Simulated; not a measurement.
ZnSe (zinc blende, F-43m), PBEsol (plane waves, PAW), all energies at zero smearing, with the estimated change up to a 700 eV cutoff added, with one set of potentials and settings (totals compare only within such a set). Cell of 2 atoms (1 Se, 1 Zn): -8706.458 eV.

```tsv
element	reference phase	E (eV/atom)
Se	P3_121, 3 atoms in the cell	-5424.2079
Zn	P6_3/mmc, 2 atoms in the cell	-3280.9077
```

Formation energy per atom, worked out: (-8706.458 − 1×(-5424.2079) − 1×(-3280.9077))/2 = -0.671 eV/atom (-65 kJ per mol of atoms), at 0 K, without zero-point energy or fitted corrections.

Measured, for comparison: ΔH_f (eV/atom) -0.85 [room temperature; 298 K; as given in Yubo Zhang, Daniil A. Kitchaev, Julia Yang et al., npj Computational Materials (2018), doi:10.1038/s41524-018-0065-z] against -0.67. The calculation is for a static lattice.

The PBEsol relaxation kept the symmetry of its start. The references are the lowest solids computed at this level, not always the standard phases.

Potentials: the later of the program's two PAW sets.
